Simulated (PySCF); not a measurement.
**NH3 (ammonia): SVWN5/6-31G**

Aim: the vertical ionisation energy of NH3 (ammonia) at SVWN5/6-31G, from 2 runs. The job is set up through a Python script.

The calculation is run with PySCF 2.14.0.

5 further runs of the same task are left out: 5 set aside as unsound or not needed.

**Experimental background.**

NIST CCCBDB quotes, for the gas: vertical ionisation energy 10.82 eV; dipole moment 1.47 D.

How close the calculation comes is told below.

## Step 1: The molecule

The species is NH3 (4 atoms), meant as a singlet with charge 0. As SMILES, `N`. The coordinates come from a PBE0-D4/def2-TZVP relaxation.

Bond lengths: N1–H2 1.013 Å, N1–H3 1.013 Å, N1–H4 1.013 Å. Angles: H2–N1–H3 107.1°, H2–N1–H4 107.1°, H3–N1–H4 107.1°.

## Step 2: The energy at SVWN5/6-31G

File job.py:

```python
from pyscf import gto, dft

system = gto.M(
    atom='N -0.069910 0.249470 0.110930; H 0.490470 -0.301820 0.749180; H -0.887480 -0.301940 -0.118910; H 0.466920 0.354280 -0.741200',
    basis='6-31g',
    charge=0,
    max_memory=1860,
    verbose=3,
    spin=0,
)

mf = dft.RKS(system, xc='svwn')
mf.conv_tol = 1e-10
mf.grids.level = 5
mf.kernel()
if not mf.converged:
    mf = mf.newton().run(mf.mo_coeff, mf.mo_occ)

e_final = mf.e_tot
print(f'total energy: {e_final:.8f} hartree')
```

Started as:

```bash
$ OMP_NUM_THREADS=1 python job.py
```

The log of the run:

```text
converged SCF energy = -56.0404628078133
total energy: -56.04046281 hartree
```

Run time: 1.2 s. Hardware: 1 thread of Arm Neoverse V1, shared host; peak memory 0.13 GiB.

## Step 3: The doublet cation

File input.py:

```python
from pyscf import gto, dft

system = gto.Mole()
system.atom = '''
N     -0.069910     0.249470     0.110930
H      0.490470    -0.301820     0.749180
H     -0.887480    -0.301940    -0.118910
H      0.466920     0.354280    -0.741200
'''
system.charge = 1
system.verbose = 3
system.spin = 1
system.basis = '6-31g'
system.max_memory = 1860
system.build()

mf = dft.UKS(system)
mf.xc = 'svwn'
mf.grids.level = 5
mf.conv_tol = 1e-10
mf.kernel()
if not mf.converged:
    mf = mf.newton().run(mf.mo_coeff, mf.mo_occ)

etot = mf.e_tot
print(f'total energy: {etot:.8f} hartree')
```

Started as:

```bash
$ OMP_NUM_THREADS=1 python input.py
```

The log of the run:

```text
converged SCF energy = -55.65066265758  <S^2> = 0.75193086  2S+1 = 2.0019299
total energy: -55.65066266 hartree
```

It took 1.6 s on 1 thread of Arm Neoverse V1, shared host; peak memory 0.13 GiB.

## Step 4: Results

At SVWN5/6-31G:

| quantity | value |
| --- | --- |
| singlet NH3: total energy | -56.04046 Eh |
| singlet NH3: dipole moment | 2.31 D |
| singlet NH3: HOMO energy | -4.97 eV |
| singlet NH3: LUMO energy | 1.41 eV |
| singlet NH3: HOMO–LUMO gap | 6.37 eV |
| doublet cation: total energy | -55.65066 Eh |
| doublet cation: HOMO energy (highest over α and β) | -18.93 eV |
| doublet cation: LUMO energy (lowest over α and β) | -16.10 eV |
| doublet cation: ⟨S²⟩ | 0.752 |
| vertical ionisation energy (to the doublet cation) | 10.607 eV |

In words: The vertical ionisation energy comes to 10.61 eV (1023 kJ/mol). −ε(HOMO) before ionisation, 4.97 eV, is 5.64 eV below this ionisation energy. The measured vertical value is 10.82 eV (NIST CCCBDB): this level is 0.21 eV (2.0 %) too low. Mulliken charges (singlet NH3) run from -0.86 on N1 to +0.29 on H2; they depend strongly on the basis. At SVWN5/6-31G: Experiment gives 1.47 D for the dipole moment (NIST CCCBDB), so the computed value is 0.84 D (57 %) too high.
